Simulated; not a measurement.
# AlCl2 (quartet): correlated methods under varied settings

What do other methods and options give for AlCl2 (quartet) at this geometry, and how long do they take?

Computed with an electronic-structure code, Gaussian basis. Level: the settings change from run to run.

29 further runs of the same task are left out: 12 for a known fault of the program, 5 that didn't finish, 12 set aside as unsound or not needed. Runs told in other sessions of the task aren't counted.

**1. The system**

The geometry is a PBE0/def2-TZVP stationary point (not a proven minimum) of the parent state, kept for this charge and spin.

3 atoms, charge 0, spin multiplicity 4.

Atoms are counted from 1 here; the program's logs count them from 0.

Bond lengths: Al1–Cl2 2.103 Å, Al1–Cl3 2.103 Å. Angles: Cl2–Al1–Cl3 119.0°.

**2. CCSDT(Q)/B on UHF/6-31G**

The input, in.yaml:

```yaml
crystal:
  periodic: [false, false, false]
  atoms:
    - {symbol: Al, position_ang: [0.000000, -0.773386, 0.000000]}
    - {symbol: Cl, position_ang: [0.000000, 0.294293, -1.811338]}
    - {symbol: Cl, position_ang: [0.000000, 0.294293, 1.811338]}
basis:
  gaussian: {orbitals: 6-31G}
magnetization: {spin_polarized: true, initial_magnetization: 3}
correlation: {method: ccsdt_q_b, electrons: valence}
```

The run is started by

```console
$ dft run in.yaml --threads 1 --pin off --events-out ev --progress --plain --max-ram 2393MiB
```

What it wrote:

```text
Functional definition: HF
  name "HF"
  cite "Fock, Z. Phys. 61, 126 (1930) doi:10.1007/BF01340294"
  parent pbe
  exchange = exact_x
  correlation = 0
768 factors; integrals over basis functions are off by at most 7.7e-8 eV
mean field evaluation 1: about -31582.9106 eV, gradient 7.5e0 eV
mean field evaluation 2: about -31582.9195 eV, gradient 7.5e0 eV
mean field evaluation 4: about -31584.0390 eV, gradient 1.2e0 eV
mean field evaluation 8: about -31584.0875 eV, gradient 2.2e-2 eV
mean field evaluation 16: about -31584.0875 eV, gradient 1.4e-4 eV
mean field evaluation 32: about -31584.5836 eV, gradient 2.5e-1 eV
mean field evaluation 64: about -31584.0685 eV, gradient 4.1e-2 eV
mean field evaluation 96: about -31583.9541 eV, gradient 4.6e-1 eV
mean field evaluation 128: about -31584.5410 eV, gradient 1.3e-4 eV
mean field evaluation 160: about -31581.5952 eV, gradient 3.0e0 eV
mean field evaluation 192: about -31584.5394 eV, gradient 3.3e-1 eV
mean field evaluation 224: about -31584.5410 eV, gradient 5.2e-4 eV
mean field evaluation 256: about -31584.4207 eV, gradient 2.3e0 eV
mean field evaluation 288: about -31580.7327 eV, gradient 1.0e1 eV
mean field evaluation 320: about -31581.5437 eV, gradient 2.0e0 eV
mean field evaluation 352: about -31583.3006 eV, gradient 6.4e-3 eV
mean field evaluation 384: about -31581.9598 eV, gradient 2.9e-3 eV
mean field evaluation 416: about -31583.4771 eV, gradient 1.6e-2 eV
mean field evaluation 448: about -31581.5879 eV, gradient 1.8e-1 eV
mean field evaluation 480: about -31581.3222 eV, gradient 7.6e-3 eV
mean field evaluation 512: about -31580.9338 eV, gradient 4.3e-1 eV
mean field evaluation 544: about -31580.6109 eV, gradient 7.9e-3 eV
mean field evaluation 576: about -31583.4771 eV, gradient 2.9e-3 eV
mean field evaluation 608: about -31581.5976 eV, gradient 2.7e0 eV
mean field evaluation 640: about -31583.9257 eV, gradient 9.3e-2 eV
mean field evaluation 672: about -31583.3424 eV, gradient 3.4e-4 eV
mean field evaluation 704: about -31581.5905 eV, gradient 4.5e-2 eV
mean field evaluation 736: about -31584.0872 eV, gradient 5.1e-2 eV
mean field evaluation 768: about -31581.3256 eV, gradient 1.7e-1 eV
mean field evaluation 800: about -31581.2278 eV, gradient 5.0e-4 eV
mean field evaluation 832: about -31580.9431 eV, gradient 1.9e-3 eV
mean field evaluation 864: about -31583.9396 eV, gradient 5.5e-1 eV
mean field evaluation 896: about -31581.3222 eV, gradient 9.0e-3 eV
mean field evaluation 928: about -31580.7530 eV, gradient 7.2e-1 eV
mean field evaluation 960: about -31580.6362 eV, gradient 1.0e-1 eV
mean field evaluation 992: about -31584.5410 eV, gradient 1.2e-4 eV
mean field evaluation 1024: about -31581.8999 eV, gradient 1.7e0 eV
mean field evaluation 1056: about -31581.9598 eV, gradient 3.5e-4 eV
mean field evaluation 1088: about -31582.1139 eV, gradient 2.3e-4 eV
mean field evaluation 1120: about -31582.1139 eV, gradient 1.5e-3 eV
mean field evaluation 1152: about -31581.3168 eV, gradient 1.0e-3 eV
mean field evaluation 1184: about -31583.0062 eV, gradient 3.7e-4 eV
mean field -31584.58881374 eV, -1160.7122301018 hartree, gradient 2.3e-6 eV, S^2 3.752999; 29 other end points of the search recorded, 0 dependent functions left out
determinant -31584.58881374 eV, -1160.7122301018 hartree, with singles and doubles -31587.14792285 eV, -1160.8062756268 hartree
determinant -31584.54095358 eV, -1160.7104712733 hartree, with singles and doubles -31587.15444275 eV, -1160.8065152290 hartree
determinant -31584.08745998 eV, -1160.6938056907 hartree, with singles and doubles -31587.27293885 eV, -1160.8108698803 hartree
determinant -31583.94431753 eV, -1160.6885453030 hartree, with singles and doubles -31587.22889573 eV, -1160.8092513253 hartree
determinant -31583.47710862 eV, -1160.6713756922 hartree, with singles and doubles -31586.82482504 eV, -1160.7944020013 hartree
determinant -31583.34237552 eV, -1160.6664243419 hartree, with singles and doubles -31586.70402937 eV, -1160.7899628424 hartree
determinant -31583.30057723 eV, -1160.6648882833 hartree, with singles and doubles -31586.19585153 eV, -1160.7712876513 hartree
determinant -31583.00624318 eV, -1160.6540717062 hartree, with singles and doubles -31586.17605412 eV, -1160.7705601099 hartree
determinant -31582.11385443 eV, -1160.6212770247 hartree, with singles and doubles -31584.93247563 eV, -1160.7248594431 hartree
determinant -31581.95978838 eV, -1160.6156152018 hartree, with singles and doubles -31584.75214826 eV, -1160.7182325347 hartree
determinant -31581.59067081 eV, -1160.6020503813 hartree, with singles and doubles -31585.02668252 eV, -1160.7283214825 hartree
determinant -31581.32217002 eV, -1160.5921831592 hartree, with singles and doubles -31584.65401917 eV, -1160.7146263570 hartree
determinant -31581.31682695 eV, -1160.5919868051 hartree, with singles and doubles -31584.13713013 eV, -1160.6956310353 hartree
determinant -31581.22778344 eV, -1160.5887145165 hartree, with singles and doubles -31584.77699895 eV, -1160.7191457808 hartree
determinant -31584.58881374 eV, -1160.7122301018 hartree, with singles and doubles -31587.20895356 eV, -1160.8085184643 hartree
determinant -31584.54095358 eV, -1160.7104712733 hartree, with singles and doubles -31587.24513260 eV, -1160.8098480194 hartree
determinant -31584.08745998 eV, -1160.6938056907 hartree, with singles and doubles -31587.28637356 eV, -1160.8113635968 hartree
determinant -31583.94431753 eV, -1160.6885453030 hartree, with singles and doubles -31587.23538964 eV, -1160.8094899720 hartree
determinant -31583.47710862 eV, -1160.6713756922 hartree, with singles and doubles -31586.83607779 eV, -1160.7948155323 hartree
15 core orbitals not correlated: weight in the atoms' cores, before any rotation towards them, 1.000 or more for the frozen orbitals, at most 0.000 for the correlated occupied ones
reference -31584.08745998 eV, -1160.6938056907 hartree; 10, 7 occupied and 14, 17 virtual orbitals, 768 factors
second order -2.69675437 eV of doubles, -0.00000000 eV of singles
cycle   1  -2.72870174 eV  change   -6.0e-1 eV  update   6.9e-2
cycle   2  -3.17788149 eV  change   -4.5e-1 eV  update   4.0e-2
cycle   3  -3.26325985 eV  change   -8.5e-2 eV  update   1.8e-2
cycle   4  -3.28461795 eV  change   -2.1e-2 eV  update   8.5e-3
cycle   5  -3.28496492 eV  change   -3.5e-4 eV  update   5.7e-3
cycle   6  -3.29056804 eV  change   -5.6e-3 eV  update   4.5e-3
cycle   7  -3.29749353 eV  change   -6.9e-3 eV  update   3.5e-3
cycle   8  -3.29599412 eV  change    1.5e-3 eV  update   2.4e-3
cycle   9  -3.29930477 eV  change   -3.3e-3 eV  update   1.1e-3
cycle  10  -3.29888930 eV  change    4.2e-4 eV  update   5.8e-4
cycle  11  -3.29893640 eV  change   -4.7e-5 eV  update   2.8e-4
cycle  12  -3.29884525 eV  change    9.1e-5 eV  update   1.6e-4
cycle  13  -3.29907165 eV  change   -2.3e-4 eV  update   9.7e-5
cycle  14  -3.29906158 eV  change    1.0e-5 eV  update   7.2e-5
cycle  15  -3.29895203 eV  change    1.1e-4 eV  update   5.0e-5
cycle  16  -3.29894141 eV  change    1.1e-5 eV  update   3.4e-5
cycle  17  -3.29897659 eV  change   -3.5e-5 eV  update   1.8e-5
cycle  18  -3.29898714 eV  change   -1.1e-5 eV  update   1.3e-5
cycle  19  -3.29897511 eV  change    1.2e-5 eV  update   6.8e-6
cycle  20  -3.29897447 eV  change    6.4e-7 eV  update   4.3e-6
cycle  21  -3.29897945 eV  change   -5.0e-6 eV  update   2.8e-6
cycle  22  -3.29897920 eV  change    2.5e-7 eV  update   2.0e-6
cycle  23  -3.29897794 eV  change    1.3e-6 eV  update   1.4e-6
cycle  24  -3.29897883 eV  change   -8.9e-7 eV  update   9.5e-7
cycle  25  -3.29898052 eV  change   -1.7e-6 eV  update   6.7e-7
cycle  26  -3.29898027 eV  change    2.5e-7 eV  update   4.5e-7
perturbative correction -0.00789225 eV, -0.0002900350 hartree
WARN: these amplitudes may be one of several solutions (largest doubles amplitude 0.12, level shift 6.77 eV)
Total energy: -31587.39433250 eV, -1160.8153310144 hartree
```

It took 25 s on 1 thread of Intel Xeon 6975P-C, shared host; peak memory 0.41 GiB.

From the report: ⟨S²⟩ of the determinant 3.779 (pure quartet: 3.75); correlation -3.3069 eV; T1 0.026; largest double amplitude 0.12. The report flags that the cluster equations may have other roots.

**3. CCSD/6-31++G****

The input, in.yaml:

```yaml
crystal:
  periodic: [false, false, false]
  atoms:
    - {symbol: Al, position_ang: [0.000000, -0.773386, 0.000000]}
    - {symbol: Cl, position_ang: [0.000000, 0.294293, -1.811338]}
    - {symbol: Cl, position_ang: [0.000000, 0.294293, 1.811338]}
basis:
  gaussian: {orbitals: "6-31++G**"}
magnetization: {spin_polarized: false, initial_magnetization: 3}
hamiltonian: {xc: {name: r2SCAN}}
correlation: {method: ccsd, electrons: outside_noble_gas, diis_vectors: 2}
```

Same command.

What it wrote:

```text
Functional definition: r2SCAN
  name "r2SCAN"
  cite "Furness, Kaplan, Ning, Perdew & Sun, J. Phys. Chem. Lett. 11, 8208 (2020) doi:10.1021/acs.jpclett.0c02405"
  cite "Furness, Kaplan, Ning, Perdew & Sun, J. Phys. Chem. Lett. 11, 9248 (2020) doi:10.1021/acs.jpclett.0c03077"
  parent r2scan
  parameter k0 = 0.174
  parameter k1 = 0.065
  parameter a1 = 4.9479
  exchange = r2scan_x(k0 = k0, k1 = k1, a1 = a1)
  correlation = r2scan_c
567 factors; integrals over basis functions are off by at most 6.1e-4 eV
mean field evaluation 1: about -31635.2953 eV, gradient 8.6e0 eV
mean field evaluation 2: about -31635.2949 eV, gradient 8.6e0 eV
mean field evaluation 4: about -31635.5914 eV, gradient 1.9e0 eV
mean field evaluation 8: about -31635.5915 eV, gradient 1.9e0 eV
mean field evaluation 16: about -31635.5487 eV, gradient 3.2e0 eV
mean field evaluation 32: about -31635.3318 eV, gradient 7.9e-2 eV
mean field evaluation 64: about -31635.3562 eV, gradient 3.8e-1 eV
mean field evaluation 96: about -31635.3208 eV, gradient 1.5e0 eV
mean field evaluation 128: about -31635.5866 eV, gradient 1.8e0 eV
mean field evaluation 160: about -31635.1201 eV, gradient 2.9e-2 eV
mean field -31635.60535717 eV, -1162.5870534926 hartree, gradient 2.0e-6 eV, S^2 3.750000; 14 other end points of the search recorded, 0 dependent functions left out
mean field evaluation 192: about -31586.3440 eV, gradient 2.3e-1 eV
mean field evaluation 224: about -31586.4157 eV, gradient 4.0e-2 eV
mean field evaluation 256: about -31586.4153 eV, gradient 3.1e-1 eV
mean field evaluation 288: about -31585.8974 eV, gradient 1.4e0 eV
mean field evaluation 320: about -31585.3142 eV, gradient 6.5e-1 eV
15 core orbitals not correlated: weight in the atoms' cores, before any rotation towards them, 1.000 or more for the frozen orbitals, at most 0.000 for the correlated occupied ones
reference -31585.22730790 eV, -1160.7356943295 hartree; 10, 7 occupied and 44, 47 virtual orbitals, 567 factors
second order -8.45063599 eV of doubles, -0.30064867 eV of singles
cycle   1  -8.50770907 eV  change    -1.7e0 eV  update   8.3e-2
cycle   2  -9.24013941 eV  change   -7.3e-1 eV  update   3.5e-2
cycle   3  -9.29277827 eV  change   -5.3e-2 eV  update   1.4e-2
cycle   4  -9.29897625 eV  change   -6.2e-3 eV  update   5.2e-3
cycle   5  -9.29884068 eV  change    1.4e-4 eV  update   3.1e-3
cycle   6  -9.29951968 eV  change   -6.8e-4 eV  update   1.6e-3
cycle   7  -9.30131662 eV  change   -1.8e-3 eV  update   1.2e-3
cycle   8  -9.30279335 eV  change   -1.5e-3 eV  update   9.6e-4
cycle   9  -9.30348274 eV  change   -6.9e-4 eV  update   7.6e-4
cycle  10  -9.30329764 eV  change    1.9e-4 eV  update   5.5e-4
cycle  11  -9.30311494 eV  change    1.8e-4 eV  update   3.4e-4
cycle  12  -9.30316802 eV  change   -5.3e-5 eV  update   2.2e-4
cycle  13  -9.30331282 eV  change   -1.4e-4 eV  update   1.3e-4
cycle  14  -9.30341880 eV  change   -1.1e-4 eV  update   9.7e-5
cycle  15  -9.30344717 eV  change   -2.8e-5 eV  update   7.7e-5
cycle  16  -9.30344419 eV  change    3.0e-6 eV  update   6.7e-5
cycle  17  -9.30343319 eV  change    1.1e-5 eV  update   5.9e-5
cycle  18  -9.30343630 eV  change   -3.1e-6 eV  update   4.9e-5
cycle  19  -9.30345635 eV  change   -2.0e-5 eV  update   3.8e-5
cycle  20  -9.30347353 eV  change   -1.7e-5 eV  update   2.6e-5
cycle  21  -9.30348293 eV  change   -9.4e-6 eV  update   1.8e-5
cycle  22  -9.30348541 eV  change   -2.5e-6 eV  update   1.2e-5
cycle  23  -9.30348633 eV  change   -9.2e-7 eV  update   9.8e-6
cycle  24  -9.30348643 eV  change   -1.0e-7 eV  update   8.2e-6
cycle  25  -9.30348641 eV  change    1.8e-8 eV  update   7.3e-6
cycle  26  -9.30348682 eV  change   -4.1e-7 eV  update   6.4e-6
cycle  27  -9.30348698 eV  change   -1.6e-7 eV  update   5.3e-6
WARN: these amplitudes may be one of several solutions (largest doubles amplitude 0.06, level shift 9.42 eV)
Total energy: -31594.53079488 eV, -1161.0775911698 hartree
```

It took 38 s on 1 thread of Intel Xeon 6975P-C, shared host; peak memory 0.26 GiB.

From the report: correlation -9.3035 eV; T1 0.019; largest double amplitude 0.06. The orbitals are Kohn-Sham ones, so correlation energy and T1 don't compare with those on Hartree-Fock orbitals. The report flags that the cluster equations may have other roots.

**4. CCSDT(Q)/B on UHF/6-31G**

The input, in.yaml:

```yaml
crystal:
  periodic: [false, false, false]
  atoms:
    - {symbol: Al, position_ang: [0.000000, -0.773386, 0.000000]}
    - {symbol: Cl, position_ang: [0.000000, 0.294293, -1.811338]}
    - {symbol: Cl, position_ang: [0.000000, 0.294293, 1.811338]}
basis:
  gaussian: {orbitals: 6-31G, point_charges: [{charge: 1.00, position_ang: [3.214, 0.693, -0.811]}]}
magnetization: {spin_polarized: true, initial_magnetization: 3}
correlation: {method: ccsdt_q_b, electrons: outside_noble_gas}
```

Same command.

What it wrote:

```text
Functional definition: HF
  name "HF"
  cite "Fock, Z. Phys. 61, 126 (1930) doi:10.1007/BF01340294"
  parent pbe
  exchange = exact_x
  correlation = 0
768 factors; integrals over basis functions are off by at most 7.7e-8 eV
mean field evaluation 1: about -31583.3628 eV, gradient 9.9e0 eV
mean field evaluation 2: about -31583.3711 eV, gradient 9.9e0 eV
mean field evaluation 4: about -31584.8416 eV, gradient 2.7e0 eV
mean field evaluation 8: about -31585.1663 eV, gradient 3.0e-1 eV
mean field evaluation 16: about -31585.1824 eV, gradient 1.7e-6 eV
mean field evaluation 32: about -31585.1824 eV, gradient 3.4e-3 eV
mean field evaluation 64: about -31585.0624 eV, gradient 1.6e0 eV
mean field evaluation 96: about -31585.1800 eV, gradient 3.0e-1 eV
mean field evaluation 128: about -31584.7117 eV, gradient 1.5e-2 eV
mean field evaluation 160: about -31583.5201 eV, gradient 1.6e0 eV
mean field evaluation 192: about -31585.1605 eV, gradient 3.6e-3 eV
mean field evaluation 224: about -31582.2062 eV, gradient 7.9e-3 eV
mean field evaluation 256: about -31581.8259 eV, gradient 4.3e-2 eV
mean field evaluation 288: about -31581.3687 eV, gradient 1.7e0 eV
mean field evaluation 320: about -31582.4151 eV, gradient 6.9e-1 eV
mean field evaluation 352: about -31585.1518 eV, gradient 4.1e-1 eV
mean field evaluation 384: about -31584.5312 eV, gradient 5.4e-3 eV
mean field evaluation 416: about -31583.4196 eV, gradient 4.6e-1 eV
mean field evaluation 448: about -31582.3690 eV, gradient 1.3e-4 eV
mean field evaluation 480: about -31581.8319 eV, gradient 1.9e0 eV
mean field evaluation 512: about -31581.8287 eV, gradient 2.2e-1 eV
mean field evaluation 544: about -31584.4895 eV, gradient 2.4e0 eV
mean field -31585.18240033 eV, -1160.7340440067 hartree, gradient 2.4e-6 eV, S^2 3.753069; 20 other end points of the search recorded, 0 dependent functions left out
determinant -31585.18240033 eV, -1160.7340440067 hartree, with singles and doubles -31587.80604305 eV, -1160.8304610981 hartree
determinant -31585.16051815 eV, -1160.7332398513 hartree, with singles and doubles -31587.75420909 eV, -1160.8285562351 hartree
determinant -31584.71202891 eV, -1160.7167581757 hartree, with singles and doubles -31587.42464764 eV, -1160.8164450755 hartree
determinant -31584.53121209 eV, -1160.7101132802 hartree, with singles and doubles -31587.15557515 eV, -1160.8065568436 hartree
determinant -31584.49580434 eV, -1160.7088120692 hartree, with singles and doubles -31587.73943509 eV, -1160.8280133008 hartree
determinant -31583.88299627 eV, -1160.6862917883 hartree, with singles and doubles -31586.74854729 eV, -1160.7915988456 hartree
determinant -31583.39417189 eV, -1160.6683278234 hartree, with singles and doubles -31586.61819558 eV, -1160.7868085088 hartree
determinant -31582.62256823 eV, -1160.6399719118 hartree, with singles and doubles -31585.42831492 eV, -1160.7430812010 hartree
determinant -31582.36898624 eV, -1160.6306529459 hartree, with singles and doubles -31585.17182051 eV, -1160.7336552054 hartree
determinant -31582.20615245 eV, -1160.6246689143 hartree, with singles and doubles -31585.08182679 eV, -1160.7303479973 hartree
determinant -31581.82496988 eV, -1160.6106607134 hartree, with singles and doubles -31584.69503270 eV, -1160.7161335765 hartree
determinant -31585.18240033 eV, -1160.7340440067 hartree, with singles and doubles -31587.83996862 eV, -1160.8317078397 hartree
determinant -31585.16051815 eV, -1160.7332398513 hartree, with singles and doubles -31587.76331833 eV, -1160.8288909935 hartree
determinant -31584.71202891 eV, -1160.7167581757 hartree, with singles and doubles -31587.73225597 eV, -1160.8277494731 hartree
determinant -31584.49580434 eV, -1160.7088120692 hartree, with singles and doubles -31587.82568210 eV, -1160.8311828199 hartree
15 core orbitals not correlated: weight in the atoms' cores, before any rotation towards them, 1.000 or more for the frozen orbitals, at most 0.000 for the correlated occupied ones
reference -31585.18240033 eV, -1160.7340440067 hartree; 10, 7 occupied and 14, 17 virtual orbitals, 768 factors
second order -2.19359555 eV of doubles, -0.00000000 eV of singles
cycle   1  -2.45083861 eV  change   -2.6e-1 eV  update   6.7e-2
cycle   2  -2.59595719 eV  change   -1.5e-1 eV  update   2.9e-2
cycle   3  -2.65923386 eV  change   -6.3e-2 eV  update   2.6e-2
cycle   4  -2.67957568 eV  change   -2.0e-2 eV  update   1.9e-2
cycle   5  -2.68839328 eV  change   -8.8e-3 eV  update   1.8e-2
cycle   6  -2.70807927 eV  change   -2.0e-2 eV  update   1.5e-2
cycle   7  -2.73396486 eV  change   -2.6e-2 eV  update   1.2e-2
cycle   8  -2.74899219 eV  change   -1.5e-2 eV  update   8.3e-3
cycle   9  -2.75267060 eV  change   -3.7e-3 eV  update   5.4e-3
cycle  10  -2.75701467 eV  change   -4.3e-3 eV  update   3.4e-3
cycle  11  -2.75786849 eV  change   -8.5e-4 eV  update   2.4e-3
cycle  12  -2.75923328 eV  change   -1.4e-3 eV  update   1.9e-3
cycle  13  -2.75918786 eV  change    4.5e-5 eV  update   1.7e-3
cycle  14  -2.75975085 eV  change   -5.6e-4 eV  update   1.6e-3
cycle  15  -2.75986917 eV  change   -1.2e-4 eV  update   1.5e-3
cycle  16  -2.76078789 eV  change   -9.2e-4 eV  update   1.5e-3
cycle  17  -2.76114068 eV  change   -3.5e-4 eV  update   1.4e-3
cycle  18  -2.76149016 eV  change   -3.5e-4 eV  update   1.3e-3
cycle  19  -2.76151272 eV  change   -2.3e-5 eV  update   1.2e-3
cycle  20  -2.76181394 eV  change   -3.0e-4 eV  update   1.1e-3
cycle  21  -2.76184291 eV  change   -2.9e-5 eV  update   9.4e-4
cycle  22  -2.76203259 eV  change   -1.9e-4 eV  update   7.9e-4
cycle  23  -2.76249170 eV  change   -4.6e-4 eV  update   5.9e-4
cycle  24  -2.76304316 eV  change   -5.5e-4 eV  update   3.6e-4
cycle  25  -2.76337536 eV  change   -3.3e-4 eV  update   2.1e-4
cycle  26  -2.76350440 eV  change   -1.3e-4 eV  update   1.4e-4
cycle  27  -2.76355829 eV  change   -5.4e-5 eV  update   1.0e-4
cycle  28  -2.76357210 eV  change   -1.4e-5 eV  update   7.7e-5
cycle  29  -2.76357834 eV  change   -6.2e-6 eV  update   5.8e-5
cycle  30  -2.76359378 eV  change   -1.5e-5 eV  update   4.1e-5
cycle  31  -2.76359723 eV  change   -3.5e-6 eV  update   3.2e-5
cycle  32  -2.76359801 eV  change   -7.7e-7 eV  update   2.7e-5
cycle  33  -2.76359051 eV  change    7.5e-6 eV  update   2.1e-5
cycle  34  -2.76357968 eV  change    1.1e-5 eV  update   1.5e-5
cycle  35  -2.76357801 eV  change    1.7e-6 eV  update   1.0e-5
cycle  36  -2.76358013 eV  change   -2.1e-6 eV  update   6.7e-6
cycle  37  -2.76358381 eV  change   -3.7e-6 eV  update   4.9e-6
cycle  38  -2.76358654 eV  change   -2.7e-6 eV  update   3.0e-6
cycle  39  -2.76358667 eV  change   -1.3e-7 eV  update   2.1e-6
perturbative correction 0.00459750 eV, 0.0001689551 hartree
Total energy: -31587.94138950 eV, -1160.8354349885 hartree
```

Run time: 18 s. Hardware: 1 thread of Intel Xeon 6975P-C, shared host; peak memory 0.27 GiB.

From the report: ⟨S²⟩ of the determinant 3.753 (pure quartet: 3.75); correlation -2.7590 eV; T1 0.080; largest double amplitude 0.10.

[end of part 1 of 2]
